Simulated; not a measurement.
Task: Fe (bcc (W type), Im-3m) is relaxed with plane-wave PAW r²SCAN. What lattice parameters of the conventional cell result?

Result: a = 2.866 Å.

Measured, for comparison: a (Å) 2.853 [static lattice; 0 K; as given in Daniel Mejia-Rodriguez, S. B. Trickey, Physical review. B. (2018), arXiv:1807.09216] against 2.866. The calculation is for a static lattice.

The r²SCAN relaxation kept the symmetry of its start. Spin order of the final state: ferromagnetic, chosen from 2 collinear starts compared on coarse meshes (ties went to the first, and starts can fall back to one state), not a proven ground state. Textbook magnetic order: ferromagnetic. Other orbital occupations within this spin state were not tried.

Potentials: the later of the program's two PAW sets.
